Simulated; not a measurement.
# LiC− (triplet): one geometry, many settings at distance C1–Li2 = 2.177 Å

What do other methods and options give for LiC− (triplet) at this geometry, and how long do they take?

Program: an electronic-structure code, Gaussian basis. Level of theory: the settings change from run to run. These are calculated values, not measurements.

48 further runs of the same task are left out: 34 for a known fault of the program, 12 that didn't finish, 2 set aside as unsound or not needed. Runs told in other sessions of the task aren't counted.

## (1) The system

The geometry derives from a PBE0/def2-TZVPD stationary point (not a proven minimum). One bond is set to the value named and the two fragments are kept rigid.

2 atoms, charge -1, spin multiplicity 3.

Atoms are counted from 1 here; the program's logs count them from 0.

Bond lengths: C1–Li2 2.177 Å.

## (2) CASCI(6,4)/def2-mTZVP

The input, in.yaml:

```yaml
crystal:
  periodic: [false, false, false]
  atoms:
    - {symbol: C, position_ang: [0.000000, 0.000000, 0.000000]}
    - {symbol: Li, position_ang: [0.000000, 0.000000, 2.177000]}
basis:
  gaussian: {orbitals: def2-mTZVP}
total_charge: -1
magnetization: {spin_polarized: false, initial_magnetization: 2}
hamiltonian: {pseudopotentials: {relativity: none}}
correlation: {active_space: {window: {electrons: 6, orbitals: 4}, fixed_orbitals: true, states: [{multiplicity: 3, weights: [1, 0.5, 0.5, 1]}]}}
output: {forces: true}
```

On the command line:

```console
$ dft run in.yaml --threads 1 --pin off --events-out ev --progress --plain --max-ram 2393MiB
```

What it wrote:

```text
Functional definition: HF
  name "HF"
  cite "Fock, Z. Phys. 61, 126 (1930) doi:10.1007/BF01340294"
  parent pbe
  exchange = exact_x
  correlation = 0
434 factors; integrals over basis functions are off by at most 1.4e-7 eV
mean field evaluation 1: about -1221.5225 eV, gradient 2.3e1 eV
mean field evaluation 2: about -1221.5334 eV, gradient 2.3e1 eV
mean field evaluation 4: about -1227.1718 eV, gradient 8.5e0 eV
mean field evaluation 8: about -1227.5449 eV, gradient 1.7e-1 eV
mean field evaluation 16: about -1227.0814 eV, gradient 5.8e-2 eV
mean field evaluation 32: about -1227.5467 eV, gradient 4.1e-4 eV
mean field evaluation 64: about -1226.7126 eV, gradient 2.9e-1 eV
mean field evaluation 96: about -1226.4464 eV, gradient 6.1e0 eV
mean field evaluation 128: about -1225.3174 eV, gradient 1.0e0 eV
mean field -1227.54667099 eV, -45.1115080980 hartree, gradient 8.7e-6 eV, S^2 2.000000; 15 other end points of the search recorded, 0 dependent functions left out
reference -1227.54667099 eV, -45.1115080980 hartree; 6, 4 occupied and 21, 23 virtual orbitals, 434 factors
state -1227.54667099 eV, -45.1115080980 hartree
state -1226.92736268 eV, -45.0887489371 hartree
state -1224.50012923 eV, -44.9995497534 hartree
state -1217.51717908 eV, -44.7429310684 hartree
the calculation of the forces begins
Total energy: -1223.59253201 eV, -44.9661961705 hartree
Atom 0 at     0.000000     0.000000     0.000000 Å, force    -0.000000    -0.000000    -0.021327 eV/Å
Atom 1 at     0.000000     0.000000     2.177000 Å, force     0.000000     0.000000     0.021327 eV/Å
Dipole moment:     0.000000     0.000000    -0.640823 e Å
```

It took 0.45 s on 1 thread of Arm Neoverse V1, shared host.

From the report: 6 determinants; active occupations (of the averaged states) 1.68, 1.66, 1.50, 1.17.

## (3) CCSDT(Q)/B on UHF/cc-pVDZ

The input, in.yaml:

```yaml
crystal:
  periodic: [false, false, false]
  atoms:
    - {symbol: C, position_ang: [0.000000, 0.000000, 0.000000]}
    - {symbol: Li, position_ang: [0.000000, 0.000000, 2.177000]}
basis:
  gaussian: {orbitals: cc-pVDZ}
total_charge: -1
magnetization: {spin_polarized: true, initial_magnetization: 2}
hamiltonian: {pseudopotentials: {relativity: scalar}}
correlation: {method: ccsdt_q_b, electrons: outside_noble_gas}
scf: {lower_state_search: full}
output: {forces: true}
```

Same command.

What it wrote:

```text
Functional definition: HF
  name "HF"
  cite "Fock, Z. Phys. 61, 126 (1930) doi:10.1007/BF01340294"
  parent pbe
  exchange = exact_x
  correlation = 0
486 factors; integrals over basis functions are off by at most 2.3e-7 eV
mean field evaluation 1: about -1222.5363 eV, gradient 2.1e1 eV
mean field evaluation 2: about -1222.5447 eV, gradient 2.1e1 eV
mean field evaluation 4: about -1228.6465 eV, gradient 4.5e0 eV
mean field evaluation 8: about -1230.2026 eV, gradient 2.6e-1 eV
mean field evaluation 16: about -1226.2598 eV, gradient 1.6e1 eV
mean field evaluation 32: about -1230.1885 eV, gradient 1.7e-1 eV
mean field evaluation 64: about -1227.3248 eV, gradient 5.6e0 eV
mean field evaluation 96: about -1229.1679 eV, gradient 1.3e0 eV
mean field evaluation 128: about -1227.9673 eV, gradient 9.6e-1 eV
mean field evaluation 160: about -1214.9626 eV, gradient 2.9e1 eV
mean field evaluation 192: about -1227.3601 eV, gradient 1.3e0 eV
mean field evaluation 224: about -1229.1322 eV, gradient 1.0e0 eV
mean field evaluation 256: about -1229.1707 eV, gradient 1.0e-1 eV
mean field evaluation 288: about -1228.7858 eV, gradient 7.7e-3 eV
mean field evaluation 320: about -1227.6985 eV, gradient 7.1e-1 eV
mean field evaluation 352: about -1227.9270 eV, gradient 1.3e0 eV
mean field evaluation 384: about -1227.5949 eV, gradient 2.4e0 eV
mean field evaluation 416: about -1226.9271 eV, gradient 3.8e-1 eV
mean field evaluation 448: about -1227.0596 eV, gradient 8.4e-1 eV
mean field evaluation 480: about -1229.1430 eV, gradient 1.5e-5 eV
mean field -1230.20418485 eV, -45.2091699310 hartree, gradient 1.1e-6 eV, S^2 2.985798; 16 other end points of the search recorded, 0 dependent functions left out
determinant -1230.20418485 eV, -45.2091699310 hartree, with singles and doubles -1232.67094215 eV, -45.2998215898 hartree
determinant -1229.18288471 eV, -45.1716378430 hartree, with singles and doubles -1231.83634742 eV, -45.2691507992 hartree
determinant -1229.14297906 eV, -45.1701713375 hartree, with singles and doubles -1231.85316253 eV, -45.2697687428 hartree
determinant -1229.06024037 eV, -45.1671307468 hartree, with singles and doubles -1231.74827759 eV, -45.2659142924 hartree
determinant -1228.78579256 eV, -45.1570449756 hartree, with singles and doubles -1231.40642274 eV, -45.2533513585 hartree
determinant -1228.06482011 eV, -45.1305497269 hartree, with singles and doubles -1231.04386022 eV, -45.2400274314 hartree
determinant -1227.21703005 eV, -45.0993940168 hartree, with singles and doubles -1229.83150413 eV, -45.1954741670 hartree
determinant -1227.87605694 eV, -45.1236128083 hartree, with singles and doubles -1231.88091160 eV, -45.2707885026 hartree
2 core orbitals not correlated: weight in the atoms' cores, before any rotation towards them, 1.000 or more for the frozen orbitals, at most 0.000 for the correlated occupied ones
reference -1230.20418485 eV, -45.2091699310 hartree; 4, 2 occupied and 22, 24 virtual orbitals, 486 factors
second order -1.99491188 eV of doubles, -0.00000000 eV of singles
cycle   1  -2.35740567 eV  change   -3.6e-1 eV  update   5.2e-2
cycle   2  -2.51317541 eV  change   -1.6e-1 eV  update   2.6e-2
cycle   3  -2.56052737 eV  change   -4.7e-2 eV  update   1.8e-2
cycle   4  -2.57192926 eV  change   -1.1e-2 eV  update   1.0e-2
cycle   5  -2.57085218 eV  change    1.1e-3 eV  update   5.6e-3
cycle   6  -2.57092269 eV  change   -7.1e-5 eV  update   4.1e-3
cycle   7  -2.57405443 eV  change   -3.1e-3 eV  update   2.8e-3
cycle   8  -2.57610975 eV  change   -2.1e-3 eV  update   2.0e-3
cycle   9  -2.57600667 eV  change    1.0e-4 eV  update   1.4e-3
cycle  10  -2.57584416 eV  change    1.6e-4 eV  update   1.0e-3
cycle  11  -2.57596819 eV  change   -1.2e-4 eV  update   8.5e-4
cycle  12  -2.57642411 eV  change   -4.6e-4 eV  update   7.3e-4
cycle  13  -2.57665443 eV  change   -2.3e-4 eV  update   6.5e-4
cycle  14  -2.57667637 eV  change   -2.2e-5 eV  update   6.2e-4
cycle  15  -2.57663120 eV  change    4.5e-5 eV  update   6.0e-4
cycle  16  -2.57660216 eV  change    2.9e-5 eV  update   5.9e-4
cycle  17  -2.57664327 eV  change   -4.1e-5 eV  update   5.8e-4
cycle  18  -2.57673395 eV  change   -9.1e-5 eV  update   5.8e-4
cycle  19  -2.57704977 eV  change   -3.2e-4 eV  update   5.7e-4
cycle  20  -2.57755550 eV  change   -5.1e-4 eV  update   5.5e-4
cycle  21  -2.57814475 eV  change   -5.9e-4 eV  update   5.0e-4
cycle  22  -2.57862500 eV  change   -4.8e-4 eV  update   4.2e-4
cycle  23  -2.57899328 eV  change   -3.7e-4 eV  update   3.0e-4
cycle  24  -2.57923658 eV  change   -2.4e-4 eV  update   2.1e-4
cycle  25  -2.57926143 eV  change   -2.5e-5 eV  update   1.2e-4
cycle  26  -2.57927709 eV  change   -1.6e-5 eV  update   8.6e-5
cycle  27  -2.57927287 eV  change    4.2e-6 eV  update   6.4e-5
cycle  28  -2.57927692 eV  change   -4.1e-6 eV  update   4.6e-5
cycle  29  -2.57928963 eV  change   -1.3e-5 eV  update   3.6e-5
cycle  30  -2.57930509 eV  change   -1.5e-5 eV  update   2.4e-5
cycle  31  -2.57931716 eV  change   -1.2e-5 eV  update   1.9e-5
cycle  32  -2.57931823 eV  change   -1.1e-6 eV  update   1.2e-5
cycle  33  -2.57932284 eV  change   -4.6e-6 eV  update   9.2e-6
cycle  34  -2.57932740 eV  change   -4.6e-6 eV  update   7.6e-6
cycle  35  -2.57933469 eV  change   -7.3e-6 eV  update   6.3e-6
cycle  36  -2.57933880 eV  change   -4.1e-6 eV  update   4.8e-6
cycle  37  -2.57934149 eV  change   -2.7e-6 eV  update   4.1e-6
cycle  38  -2.57934482 eV  change   -3.3e-6 eV  update   3.5e-6
cycle  39  -2.57934728 eV  change   -2.5e-6 eV  update   2.8e-6
cycle  40  -2.57935038 eV  change   -3.1e-6 eV  update   2.2e-6
cycle  41  -2.57935224 eV  change   -1.9e-6 eV  update   1.6e-6
cycle  42  -2.57935335 eV  change   -1.1e-6 eV  update   1.2e-6
cycle  43  -2.57935363 eV  change   -2.8e-7 eV  update   8.5e-7
cycle  44  -2.57935386 eV  change   -2.2e-7 eV  update   5.9e-7
perturbative correction -0.00478637 eV, -0.0001758960 hartree
the calculation of the forces begins
Total energy: -1232.78832508 eV, -45.3041353329 hartree
Relativity: scalar
Atom 0 at     0.000000     0.000000     0.000000 Å, force    -0.000000     0.000000     0.406234 eV/Å
Atom 1 at     0.000000     0.000000     2.177000 Å, force     0.000000     0.000000    -0.406234 eV/Å
Dipole moment:     0.000000     0.000000    -1.109651 e Å
```

Wall time 23 s (1 thread of Arm Neoverse V1, shared host); peak memory 0.26 GiB.

From the report: ⟨S²⟩ of the determinant 2.986 (pure triplet: 2.00); correlation -2.5841 eV; T1 0.033; largest double amplitude 0.12. The determinant of CCSDT(Q)/B (⟨S²⟩ 2.99) is far from a pure spin state, so its energy mixes those of several spin states; high orders of coupled cluster remove much of that, low ones don't.

## (4) MRCISD+Q(4,4)/6-31G

The input, in.yaml:

```yaml
crystal:
  periodic: [false, false, false]
  atoms:
    - {symbol: C, position_ang: [0.000000, 0.000000, 0.000000]}
    - {symbol: Li, position_ang: [0.000000, 0.000000, 2.177000]}
basis:
  gaussian: {orbitals: 6-31G}
total_charge: -1
magnetization: {spin_polarized: false, initial_magnetization: 2}
hamiltonian: {pseudopotentials: {relativity: scalar}}
correlation: {method: fic_mrcisd_q, electrons: outside_noble_gas, active_space: {window: {electrons: 4, orbitals: 4}, states: [{multiplicity: 3, weights: [1, 1]}, {multiplicity: 5, weights: [1]}], root: 1}}
```

Launched as before.

What it wrote:

```text
Functional definition: HF
  name "HF"
  cite "Fock, Z. Phys. 61, 126 (1930) doi:10.1007/BF01340294"
  parent pbe
  exchange = exact_x
  correlation = 0
386 factors; integrals over basis functions are off by at most 1.8e-7 eV
mean field evaluation 1: about -1204.9354 eV, gradient 3.9e1 eV
mean field evaluation 2: about -1204.9714 eV, gradient 3.8e1 eV
mean field evaluation 4: about -1220.2628 eV, gradient 3.2e1 eV
mean field evaluation 8: about -1226.0373 eV, gradient 2.9e0 eV
mean field evaluation 16: about -1226.5934 eV, gradient 2.0e-1 eV
mean field evaluation 32: about -1227.4476 eV, gradient 4.1e-1 eV
mean field evaluation 64: about -1227.3437 eV, gradient 1.0e-3 eV
mean field evaluation 96: about -1227.0018 eV, gradient 1.7e-6 eV
mean field evaluation 128: about -1227.4122 eV, gradient 4.9e-1 eV
mean field evaluation 160: about -1226.5725 eV, gradient 2.5e-6 eV
mean field evaluation 192: about -1222.3689 eV, gradient 5.4e0 eV
mean field evaluation 224: about -1204.9354 eV, gradient 3.9e1 eV
mean field evaluation 256: about -1227.0373 eV, gradient 1.0e0 eV
mean field -1227.45073428 eV, -45.1079824887 hartree, gradient 1.1e-6 eV, S^2 2.000000; 21 other end points of the search recorded, 0 dependent functions left out
reference -1227.45073428 eV, -45.1079824887 hartree; 6, 4 occupied and 12, 14 virtual orbitals, 386 factors
state -1229.68687309 eV, -45.1901590743 hartree
state -1227.77665727 eV, -45.1199599378 hartree
contracted CI cycle   1: correlation 0.00000000 eV, 0.0000000000 hartree, residual 7.48e0 eV
contracted CI cycle   2: correlation -1.18759371 eV, -0.0436432638 hartree, residual 1.24e0 eV
contracted CI cycle   3: correlation -1.25134072 eV, -0.0459859233 hartree, residual 5.74e-1 eV
contracted CI cycle   4: correlation -1.26244483 eV, -0.0463939917 hartree, residual 2.22e-1 eV
contracted CI cycle   5: correlation -1.26384900 eV, -0.0464455942 hartree, residual 7.91e-2 eV
contracted CI cycle   6: correlation -1.26406904 eV, -0.0464536803 hartree, residual 3.14e-2 eV
contracted CI cycle   7: correlation -1.26410384 eV, -0.0464549592 hartree, residual 1.48e-2 eV
contracted CI cycle   8: correlation -1.26411158 eV, -0.0464552438 hartree, residual 5.55e-3 eV
contracted CI cycle   9: correlation -1.26411255 eV, -0.0464552794 hartree, residual 1.76e-3 eV
contracted CI cycle  10: correlation -1.26411266 eV, -0.0464552833 hartree, residual 6.18e-4 eV
state -1229.68687309 eV, -45.1901590743 hartree; corrected -1231.00583725 eV, -45.2386301132 hartree
contracted CI cycle   1: correlation 0.00000000 eV, 0.0000000000 hartree, residual 7.93e0 eV
contracted CI cycle   2: correlation -1.37105288 eV, -0.0503852639 hartree, residual 1.63e0 eV
contracted CI cycle   3: correlation -1.47043368 eV, -0.0540374412 hartree, residual 7.30e-1 eV
contracted CI cycle   4: correlation -1.48906966 eV, -0.0547223005 hartree, residual 2.93e-1 eV
contracted CI cycle   5: correlation -1.49229479 eV, -0.0548408222 hartree, residual 1.14e-1 eV
contracted CI cycle   6: correlation -1.49274927 eV, -0.0548575240 hartree, residual 5.06e-2 eV
contracted CI cycle   7: correlation -1.49283170 eV, -0.0548605530 hartree, residual 1.96e-2 eV
contracted CI cycle   8: correlation -1.49284260 eV, -0.0548609536 hartree, residual 7.00e-3 eV
contracted CI cycle   9: correlation -1.49284405 eV, -0.0548610071 hartree, residual 2.35e-3 eV
contracted CI cycle  10: correlation -1.49284425 eV, -0.0548610143 hartree, residual 9.09e-4 eV
state -1227.77665727 eV, -45.1199599378 hartree; corrected -1229.36390603 eV, -45.1782902537 hartree
state -1229.68430267 eV, -45.1900646132 hartree
contracted CI cycle   1: correlation 0.00000000 eV, 0.0000000000 hartree, residual 7.44e0 eV
contracted CI cycle   2: correlation -1.18088693 eV, -0.0433967942 hartree, residual 1.19e0 eV
contracted CI cycle   3: correlation -1.25127543 eV, -0.0459835237 hartree, residual 6.10e-1 eV
contracted CI cycle   4: correlation -1.26533465 eV, -0.0465001907 hartree, residual 2.37e-1 eV
contracted CI cycle   5: correlation -1.26729342 eV, -0.0465721743 hartree, residual 8.17e-2 eV
contracted CI cycle   6: correlation -1.26757409 eV, -0.0465824888 hartree, residual 3.30e-2 eV
contracted CI cycle   7: correlation -1.26761599 eV, -0.0465840285 hartree, residual 1.17e-2 eV
contracted CI cycle   8: correlation -1.26762072 eV, -0.0465842022 hartree, residual 4.17e-3 eV
contracted CI cycle   9: correlation -1.26762150 eV, -0.0465842307 hartree, residual 1.73e-3 eV
contracted CI cycle  10: correlation -1.26762163 eV, -0.0465842358 hartree, residual 6.79e-4 eV
state -1229.68430267 eV, -45.1900646132 hartree; corrected -1231.01536369 eV, -45.2389802035 hartree
Total energy: -1229.36390603 eV, -45.1782902537 hartree
Relativity: scalar
```

It took 0.9 s on 1 thread of Arm Neoverse V1, shared host.

From the report: 10 determinants; active occupations (of the averaged states) 1.25, 1.00, 0.95, 0.80.

## (5) NEVPT2(4,9)/6-31++G**

The input, in.yaml:

```yaml
crystal:
  periodic: [false, false, false]
  atoms:
    - {symbol: C, position_ang: [0.000000, 0.000000, 0.000000]}
    - {symbol: Li, position_ang: [0.000000, 0.000000, 2.177000]}
basis:
  gaussian: {orbitals: "6-31++G**"}
total_charge: -1
magnetization: {spin_polarized: false, initial_magnetization: 2}
correlation: {method: sc_nevpt2, electrons: valence, active_space: {window: {electrons: 4, orbitals: 9}}}
```

Launched as before.

What it wrote:

```text
Functional definition: HF
  name "HF"
  cite "Fock, Z. Phys. 61, 126 (1930) doi:10.1007/BF01340294"
  parent pbe
  exchange = exact_x
  correlation = 0
350 factors; integrals over basis functions are off by at most 4.5e-4 eV
mean field evaluation 1: about -1195.0346 eV, gradient 3.8e1 eV
mean field evaluation 2: about -1195.2644 eV, gradient 3.8e1 eV
mean field evaluation 4: about -1215.7633 eV, gradient 4.6e1 eV
mean field evaluation 8: about -1222.8845 eV, gradient 2.5e1 eV
mean field evaluation 16: about -1227.5026 eV, gradient 2.6e-6 eV
mean field evaluation 32: about -1222.8681 eV, gradient 1.9e1 eV
mean field evaluation 64: about -1223.9611 eV, gradient 1.6e1 eV
mean field evaluation 96: about -1226.8359 eV, gradient 1.4e0 eV
mean field evaluation 128: about -1227.5026 eV, gradient 3.3e-2 eV
mean field evaluation 160: about -1227.3329 eV, gradient 1.7e0 eV
mean field evaluation 192: about -1227.0780 eV, gradient 4.5e-1 eV
mean field evaluation 224: about -1225.9274 eV, gradient 7.9e0 eV
mean field evaluation 256: about -1226.6360 eV, gradient 1.4e0 eV
mean field evaluation 288: about -1224.8120 eV, gradient 1.2e1 eV
mean field -1227.75436460 eV, -45.1191406973 hartree, gradient 9.4e-6 eV, S^2 2.000000; 24 other end points of the search recorded, 0 dependent functions left out
reference -1227.75436460 eV, -45.1191406973 hartree; 6, 4 occupied and 32, 34 virtual orbitals, 350 factors
state -1230.29828769 eV, -45.2126281466 hartree
state -1230.29828769 eV, -45.2126281466 hartree; corrected -1232.02340196 eV, -45.2760249265 hartree
state -1228.98154067 eV, -45.1642385860 hartree
state -1228.98154067 eV, -45.1642385860 hartree; corrected -1230.37123262 eV, -45.2153088231 hartree
state -1230.29828769 eV, -45.2126281466 hartree; corrected -1232.02340196 eV, -45.2760249265 hartree
Total energy: -1232.02340196 eV, -45.2760249265 hartree
```

It took 9 s on 1 thread of Arm Neoverse V1, shared host.

From the report: 312 determinants; active occupations 1.19, 0.99, 0.99, 0.80, 0.01, 0.01, 0.01, 0.00, 0.00.

## (6) NEVPT2(2,10)/6-31++G**

Changes to in.yaml since step 5:

```diff
@@ -9,2 +9,4 @@
 magnetization: {spin_polarized: false, initial_magnetization: 2}
-correlation: {method: sc_nevpt2, electrons: valence, active_space: {window: {electrons: 4, orbitals: 9}}}
+correlation: {method: sc_nevpt2, electrons: outside_noble_gas, active_space: {window: {electrons: 2, orbitals: 10}}}
+accuracy: high
+scf: {lower_state_search: light}
```

Launched as before.

What it wrote:

```text
Functional definition: HF
  name "HF"
  cite "Fock, Z. Phys. 61, 126 (1930) doi:10.1007/BF01340294"
  parent pbe
  exchange = exact_x
  correlation = 0
650 factors; integrals over basis functions are off by at most 2.6e-9 eV
mean field evaluation 1: about -1195.0464 eV, gradient 3.8e1 eV
mean field evaluation 2: about -1195.2628 eV, gradient 3.8e1 eV
mean field evaluation 4: about -1215.7790 eV, gradient 4.6e1 eV
mean field evaluation 8: about -1222.9008 eV, gradient 2.5e1 eV
mean field evaluation 16: about -1227.5026 eV, gradient 2.9e-8 eV
mean field evaluation 32: about -1227.7544 eV, gradient 9.9e-9 eV
mean field evaluation 64: about -1226.2577 eV, gradient 7.1e0 eV
mean field evaluation 96: about -1226.9028 eV, gradient 9.5e-5 eV
mean field evaluation 128: about -1227.5351 eV, gradient 8.3e-1 eV
mean field evaluation 160: about -1227.7131 eV, gradient 9.4e-1 eV
mean field evaluation 192: about -1227.3217 eV, gradient 3.9e-5 eV
mean field evaluation 224: about -1227.5143 eV, gradient 1.6e0 eV
mean field evaluation 256: about -1227.0595 eV, gradient 3.2e0 eV
mean field evaluation 288: about -1222.5900 eV, gradient 1.0e1 eV
mean field -1227.75437077 eV, -45.1191409240 hartree, gradient 2.2e-8 eV, S^2 2.000000; 23 other end points of the search recorded, 0 dependent functions left out
reference -1227.75437077 eV, -45.1191409240 hartree; 6, 4 occupied and 32, 34 virtual orbitals, 650 factors
state -1227.77093389 eV, -45.1197496073 hartree
state -1227.77093389 eV, -45.1197496073 hartree; corrected -1230.07532220 eV, -45.2044343157 hartree
state -1227.72501411 eV, -45.1180620867 hartree
state -1227.72501411 eV, -45.1180620867 hartree; corrected -1230.72127753 eV, -45.2281727365 hartree
state -1227.72501411 eV, -45.1180620867 hartree; corrected -1230.72127753 eV, -45.2281727365 hartree
the orbitals are reached from a further start. From the first start the search ends at -1227.77093389 eV, -45.1197496073 hartree
WARN: 2 active orbitals are nearly empty or full. The corrections depend on them more than the energy does, and are more stable in an active space without them
WARN: the results are in doubt because another end's mean lies 0.046 eV lower, and its corrected mean 0.646 eV higher
Total energy: -1230.72127753 eV, -45.2281727365 hartree
In doubt: another end's mean lies 0.046 eV lower, and its corrected mean 0.646 eV higher
```

Run time: 35 s. Hardware: 1 thread of Arm Neoverse V1, shared host.

From the report: 34 determinants; active occupations 0.99, 0.99, 0.00, 0.00, 0.00, 0.00, 0.00, 0.00, 0.00, 0.00. The program marks this result as in doubt; its last lines say why.

[end of part 1 of 2]
